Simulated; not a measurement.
# BH3+ (doublet): correlated methods under varied settings at distance B1–H3 = 2.183 Å

What do other methods and options give for BH3+ (doublet) at this geometry, and how long do they take?

Computed with an electronic-structure code, Gaussian basis. Level: the settings change from run to run.

20 further runs of the same task are left out: 1 for a mislabelled method, 1 for a known fault of the program, 15 that didn't finish, 3 set aside as unsound or not needed.

## (1) The geometry

The geometry derives from a PBE0/def2-TZVP stationary point (not a proven minimum). One bond is set to the value named and the two fragments are kept rigid.

4 atoms, charge 1, spin multiplicity 2.

Atoms are counted from 1 here; the program's logs count them from 0.

Bond lengths: B1–H2 1.276 Å, B1–H4 1.276 Å. Angles: H2–B1–H4 68.5°.

## (2) MRCISD+Q(5,7)/def2-mTZVP

The input, in.yaml:

```yaml
crystal:
  periodic: [false, false, false]
  atoms:
    - {symbol: B, position_ang: [0.000000, 0.000000, -0.005355]}
    - {symbol: H, position_ang: [0.000000, 0.717784, -1.060101]}
    - {symbol: H, position_ang: [0.000000, 0.000000, 2.177645]}
    - {symbol: H, position_ang: [0.000000, -0.717784, -1.060101]}
basis:
  gaussian: {orbitals: def2-mTZVP}
total_charge: 1
magnetization: {spin_polarized: false, initial_magnetization: 1}
correlation: {method: fic_mrcisd_q, electrons: all, active_space: {window: {electrons: 5, orbitals: 7}, states: [{multiplicity: 2, weights: [1, 1]}], root: 0}}
```

The run is started by

```
> dft run in.yaml --threads 1 --pin off --events-out ev --progress --plain --max-ram 2393MiB
```

Log (excerpt; [...] marks lines left out):

```text
Functional definition: HF
  name "HF"
  cite "Fock, Z. Phys. 61, 126 (1930) doi:10.1007/BF01340294"
  parent pbe
[...]
490 factors; integrals over basis functions are off by at most 2.1e-7 eV
[...]
mean field -702.45378206 eV, -25.8147003506 hartree, gradient 1.0e-6 eV, S^2 0.750000; 9 other end points of the search recorded, 0 dependent functions left out
reference -702.45378206 eV, -25.8147003506 hartree; 4, 3 occupied and 24, 25 virtual orbitals, 490 factors
state -704.81695621 eV, -25.9015453985 hartree
state -703.82550152 eV, -25.8651101106 hartree
contracted CI cycle   1: correlation 0.00000000 eV, 0.0000000000 hartree, residual 2.09e1 eV
contracted CI cycle   2: correlation -1.10707273 eV, -0.0406841724 hartree, residual 2.01e0 eV
contracted CI cycle   3: correlation -1.15256812 eV, -0.0423560972 hartree, residual 7.84e-1 eV
contracted CI cycle   4: correlation -1.15899954 eV, -0.0425924473 hartree, residual 3.58e-1 eV
contracted CI cycle   5: correlation -1.15999189 eV, -0.0426289157 hartree, residual 9.20e-2 eV
contracted CI cycle   6: correlation -1.16009442 eV, -0.0426326837 hartree, residual 4.24e-2 eV
contracted CI cycle   7: correlation -1.16010936 eV, -0.0426332327 hartree, residual 1.16e-2 eV
contracted CI cycle   8: correlation -1.16011094 eV, -0.0426332907 hartree, residual 4.48e-3 eV
contracted CI cycle   9: correlation -1.16011113 eV, -0.0426332976 hartree, residual 1.50e-3 eV
[...]
contracted CI cycle   2: correlation -1.12803962 eV, -0.0414546916 hartree, residual 1.73e0 eV
contracted CI cycle   3: correlation -1.15464070 eV, -0.0424322632 hartree, residual 4.82e-1 eV
contracted CI cycle   4: correlation -1.15586453 eV, -0.0424772382 hartree, residual 7.68e-2 eV
contracted CI cycle   5: correlation -1.15591910 eV, -0.0424792433 hartree, residual 2.17e-2 eV
contracted CI cycle   6: correlation -1.15592200 eV, -0.0424793499 hartree, residual 3.86e-3 eV
contracted CI cycle   7: correlation -1.15592212 eV, -0.0424793543 hartree, residual 9.47e-4 eV
state -704.82389656 eV, -25.9018004519 hartree; corrected -705.99534195 eV, -25.9448502758 hartree
contracted CI cycle   1: correlation 0.00000000 eV, 0.0000000000 hartree, residual 2.09e1 eV
contracted CI cycle   2: correlation -1.09791779 eV, -0.0403477346 hartree, residual 1.71e0 eV
contracted CI cycle   3: correlation -1.12823926 eV, -0.0414620280 hartree, residual 5.81e-1 eV
contracted CI cycle   4: correlation -1.13002599 eV, -0.0415276891 hartree, residual 9.91e-2 eV
contracted CI cycle   5: correlation -1.13012261 eV, -0.0415312398 hartree, residual 2.90e-2 eV
contracted CI cycle   6: correlation -1.13012779 eV, -0.0415314302 hartree, residual 5.28e-3 eV
contracted CI cycle   7: correlation -1.13012802 eV, -0.0415314386 hartree, residual 1.17e-3 eV
state -703.75105823 eV, -25.8623743702 hartree; corrected -704.89623265 eV, -25.9044587542 hartree
state -704.81695621 eV, -25.9015453985 hartree; corrected -705.99575227 eV, -25.9448653550 hartree
state -703.82550152 eV, -25.8651101106 hartree; corrected -704.89833826 eV, -25.9045361337 hartree
[...]
Total energy: -705.99575227 eV, -25.9448653550 hartree
```

It took 4.3 s on 1 thread of Arm Neoverse V2, shared host.

From the report: 735 determinants; active occupations (of the averaged states) 1.96, 1.45, 1.34, 0.19, 0.04, 0.02, 0.00.

## (3) CCSDT on UHF/def2-SVP

The input, in.yaml:

```yaml
crystal:
  periodic: [false, false, false]
  atoms:
    - {symbol: B, position_ang: [0.000000, 0.000000, -0.005355]}
    - {symbol: H, position_ang: [0.000000, 0.717784, -1.060101]}
    - {symbol: H, position_ang: [0.000000, 0.000000, 2.177645]}
    - {symbol: H, position_ang: [0.000000, -0.717784, -1.060101]}
basis:
  gaussian: {orbitals: def2-SVP}
total_charge: 1
magnetization: {spin_polarized: true, initial_magnetization: 1}
hamiltonian: {pseudopotentials: {relativity: none}}
correlation: {method: ccsdt, electrons: outside_noble_gas}
accuracy: high
output: {forces: true}
```

Same command.

Log (excerpt; [...] marks lines left out):

```text
Functional definition: HF
  name "HF"
  cite "Fock, Z. Phys. 61, 126 (1930) doi:10.1007/BF01340294"
  parent pbe
[...]
593 factors; integrals over basis functions are off by at most 2.4e-9 eV
[...]
mean field -702.89183505 eV, -25.8307985008 hartree, gradient 7.7e-8 eV, S^2 1.421756; 12 other end points of the search recorded, 0 dependent functions left out
determinant -702.89183505 eV, -25.8307985008 hartree, with singles and doubles -705.16600912 eV, -25.9143728563 hartree
determinant -702.40599811 eV, -25.8129443225 hartree, with singles and doubles -705.12619472 eV, -25.9129097043 hartree
determinant -701.60991413 eV, -25.7836887761 hartree, with singles and doubles -704.15081372 eV, -25.8770651136 hartree
determinant -700.98441463 eV, -25.7607020933 hartree, with singles and doubles -702.65197656 eV, -25.8219838639 hartree
[...]
1 core orbitals not correlated: weight in the atoms' cores, before any rotation towards them, 1.000 or more for the frozen orbitals, at most 0.000 for the correlated occupied ones
reference -702.89183505 eV, -25.8307985008 hartree; 3, 2 occupied and 25, 26 virtual orbitals, 593 factors
second order -1.39786233 eV of doubles, -0.00000000 eV of singles
cycle   1  -1.72876989 eV  change   -3.3e-1 eV  update   6.0e-2
[...]
cycle  37  -2.43547455 eV  change  -4.5e-10 eV  update  3.7e-10
[...]
Total energy: -705.32730959 eV, -25.9203005396 hartree
Atom 0 at     0.000000     0.000000    -0.005355 Å, force    -0.000000    -0.000000     3.358482 eV/Å
Atom 1 at     0.000000     0.717784    -1.060101 Å, force     0.000000     0.098603    -0.278537 eV/Å
Atom 2 at     0.000000     0.000000     2.177645 Å, force     0.000000     0.000000    -2.801408 eV/Å
Atom 3 at     0.000000    -0.717784    -1.060101 Å, force     0.000000    -0.098603    -0.278537 eV/Å
Dipole moment:     0.000000    -0.000000    -0.175473 e Å
```

Wall time 12 s (1 thread of Arm Neoverse V2, shared host).

From the report: ⟨S²⟩ of the determinant 1.422 (pure doublet: 0.75); correlation -2.4355 eV; T1 0.119; largest double amplitude 0.32. The determinant is far from a pure spin state, so its energy mixes those of several spin states (harmless only where they are near-degenerate, as at dissociation).

## (4) CCSDT(Q)/B/6-31++G**

The input, in.yaml:

```yaml
crystal:
  periodic: [false, false, false]
  atoms:
    - {symbol: B, position_ang: [0.000000, 0.000000, -0.005355]}
    - {symbol: H, position_ang: [0.000000, 0.717784, -1.060101]}
    - {symbol: H, position_ang: [0.000000, 0.000000, 2.177645]}
    - {symbol: H, position_ang: [0.000000, -0.717784, -1.060101]}
basis:
  gaussian: {orbitals: "6-31++G**"}
total_charge: 1
magnetization: {spin_polarized: false, initial_magnetization: 1}
hamiltonian: {xc: {name: PBE}}
correlation: {method: ccsdt_q_b, electrons: outside_noble_gas}
accuracy: high
scf: {omitted_lower_state_checks: [cluster_reference]}
```

Same command.

Log (excerpt; [...] marks lines left out):

```text
Functional definition: PBE
  name "PBE"
  cite "Perdew, Burke & Ernzerhof, Phys. Rev. Lett. 77, 3865 (1996) doi:10.1103/PhysRevLett.77.3865"
  parent pbe
[...]
731 factors; integrals over basis functions are off by at most 3.2e-9 eV
[...]
mean field -706.97904074 eV, -25.9810005395 hartree, gradient 2.4e-8 eV, S^2 0.750000; 6 other end points of the search recorded, 0 dependent functions left out
1 core orbitals not correlated: weight in the atoms' cores, before any rotation towards them, 1.000 or more for the frozen orbitals, at most 0.000 for the correlated occupied ones
reference -702.24369625 eV, -25.8069798392 hartree; 3, 2 occupied and 33, 34 virtual orbitals, 731 factors
second order -2.45062765 eV of doubles, -0.23140959 eV of singles
cycle   1  -3.07123558 eV  change   -3.9e-1 eV  update   7.8e-2
[...]
cycle  32  -3.54647607 eV  change  -3.5e-10 eV  update  4.2e-10
perturbative correction -0.00299111 eV, -0.0001099213 hartree
Total energy: -705.79316342 eV, -25.9374203520 hartree
Checks for a lower state left out: cluster_reference
```

Wall time 12 s (1 thread of Arm Neoverse V2, shared host).

From the report: correlation -3.5495 eV; T1 0.038; largest double amplitude 0.28. The orbitals are Kohn-Sham ones, so correlation energy and T1 don't compare with those on Hartree-Fock orbitals.

## (5) CASSCF(3,10)/def2-SVP

The input, in.yaml:

```yaml
crystal:
  periodic: [false, false, false]
  atoms:
    - {symbol: B, position_ang: [0.000000, 0.000000, -0.005355]}
    - {symbol: H, position_ang: [0.000000, 0.717784, -1.060101]}
    - {symbol: H, position_ang: [0.000000, 0.000000, 2.177645]}
    - {symbol: H, position_ang: [0.000000, -0.717784, -1.060101]}
basis:
  gaussian: {orbitals: def2-SVP}
total_charge: 1
magnetization: {spin_polarized: false, initial_magnetization: 1}
correlation: {active_space: {window: {electrons: 3, orbitals: 10}, states: [{multiplicity: 2, weights: [1, 0.5, 1]}], root: 2}}
scf: {lower_state_search: light}
```

The command is unchanged.

Log:

```text
Functional definition: HF
  name "HF"
  cite "Fock, Z. Phys. 61, 126 (1930) doi:10.1007/BF01340294"
  parent pbe
  exchange = exact_x
  correlation = 0
516 factors; integrals over basis functions are off by at most 1.4e-7 eV
mean field evaluation 1: about -701.3835 eV, gradient 8.7e0 eV
mean field evaluation 2: about -701.3831 eV, gradient 8.6e0 eV
mean field evaluation 4: about -701.9645 eV, gradient 6.2e-1 eV
mean field evaluation 8: about -701.9672 eV, gradient 7.5e-5 eV
mean field evaluation 16: about -701.6064 eV, gradient 1.0e-5 eV
mean field evaluation 32: about -701.5661 eV, gradient 2.6e0 eV
mean field -701.96721980 eV, -25.7968195172 hartree, gradient 8.8e-7 eV, S^2 0.750000; 4 other end points of the search recorded, 0 dependent functions left out
reference -701.96721980 eV, -25.7968195172 hartree; 4, 3 occupied and 25, 26 virtual orbitals, 516 factors
state -703.67916078 eV, -25.8597321878 hartree
state -702.10759756 eV, -25.8019783048 hartree
state -700.74849061 eV, -25.7520320455 hartree
Total energy: -700.74849061 eV, -25.7520320455 hartree
```

Wall time 2 s (1 thread of Arm Neoverse V2, shared host).

From the report: 450 determinants; active occupations (of the averaged states) 1.30, 1.18, 0.49, 0.02, 0.00, 0.00, 0.00, 0.00, 0.00, 0.00.

## (6) CCSDT(Q)/B on ROHF/def2-TZVP

The input, in.yaml:

```yaml
crystal:
  periodic: [false, false, false]
  atoms:
    - {symbol: B, position_ang: [0.000000, 0.000000, -0.005355]}
    - {symbol: H, position_ang: [0.000000, 0.717784, -1.060101]}
    - {symbol: H, position_ang: [0.000000, 0.000000, 2.177645]}
    - {symbol: H, position_ang: [0.000000, -0.717784, -1.060101]}
basis:
  gaussian: {orbitals: def2-TZVP}
total_charge: 1
magnetization: {spin_polarized: false, initial_magnetization: 1}
hamiltonian: {pseudopotentials: {relativity: none}}
correlation: {method: ccsdt_q_b, electrons: outside_noble_gas}
output: {forces: true}
```

The command is unchanged.

Log (excerpt; [...] marks lines left out):

```text
Functional definition: HF
  name "HF"
  cite "Fock, Z. Phys. 61, 126 (1930) doi:10.1007/BF01340294"
  parent pbe
[...]
689 factors; integrals over basis functions are off by at most 2.4e-7 eV
[...]
mean field -702.75594303 eV, -25.8258045612 hartree, gradient 1.3e-6 eV, S^2 0.750000; 10 other end points of the search recorded, 0 dependent functions left out
[...]
determinant -702.75594303 eV, -25.8258045612 hartree, with singles and doubles -706.36542114 eV, -25.9584504354 hartree
determinant -702.41624876 eV, -25.8133210273 hartree, with singles and doubles -705.26310521 eV, -25.9179410721 hartree
determinant -697.78587678 eV, -25.6431579955 hartree, with singles and doubles -702.02714840 eV, -25.7990218527 hartree
determinant -697.35168558 eV, -25.6272017632 hartree, with singles and doubles -700.63508154 eV, -25.7478643389 hartree
[...]
1 core orbitals not correlated: weight in the atoms' cores, before any rotation towards them, 1.000 or more for the frozen orbitals, at most 0.000 for the correlated occupied ones
reference -702.75594303 eV, -25.8258045612 hartree; 3, 2 occupied and 45, 46 virtual orbitals, 689 factors
second order -2.55460593 eV of doubles, -0.07896984 eV of singles
cycle   1  -3.12837298 eV  change   -4.9e-1 eV  update   8.2e-2
[...]
cycle  20  -3.65791815 eV  change   -6.1e-8 eV  update   4.6e-7
perturbative correction -0.00372171 eV, -0.0001367703 hartree
[...]
Total energy: -706.41758289 eV, -25.9603673441 hartree
Atom 0 at     0.000000     0.000000    -0.005355 Å, force     0.000000     0.000000     3.184211 eV/Å
Atom 1 at     0.000000     0.717784    -1.060101 Å, force     0.000000     0.087788    -0.160549 eV/Å
Atom 2 at     0.000000     0.000000     2.177645 Å, force    -0.000000     0.000000    -2.863112 eV/Å
Atom 3 at     0.000000    -0.717784    -1.060101 Å, force     0.000000    -0.087788    -0.160549 eV/Å
Dipole moment:     0.000000     0.000000    -0.147375 e Å
```

Run time: 80 s. Hardware: 1 thread of Arm Neoverse V2, shared host; peak memory 1.5 GiB.

From the report: correlation -3.6616 eV; T1 0.042; largest double amplitude 0.27.

## (7) All runs side by side

| level | correlated | functions | energy (eV) | time |
| --- | --- | --- | --- | --- |
| MRCISD+Q(5,7)/def2-mTZVP (lowest root of an average) | all | 28 | -705.9958 | 4.3 s |
| CCSDT on UHF/def2-SVP | outside noble gas | 29 | -705.3273 | 12 s |
| CCSDT(Q)/B/6-31++G** (on PBE orbitals) | outside noble gas | 37 | -705.7932 | 12 s |
| CASSCF(3,10)/def2-SVP (excited root 2 of an average) |  | 29 | -700.7485 | 2 s |
| CCSDT(Q)/B on ROHF/def2-TZVP | outside noble gas | 49 | -706.4176 | 80 s |

## (8) Outcome

```
quantity                                                      value
    runs                                                          5
quickest  CASSCF(3,10)/def2-SVP (excited root 2 of an average), 2 s
 slowest                         CCSDT(Q)/B on ROHF/def2-TZVP, 80 s
```

Total energies in different bases, with other cores or another treatment of relativity can't be set against each other. CCSDT(Q)/B on ROHF/def2-TZVP took 39 times as long as CASSCF(3,10)/def2-SVP (excited root 2 of an average); the jobs differ in more than the method.
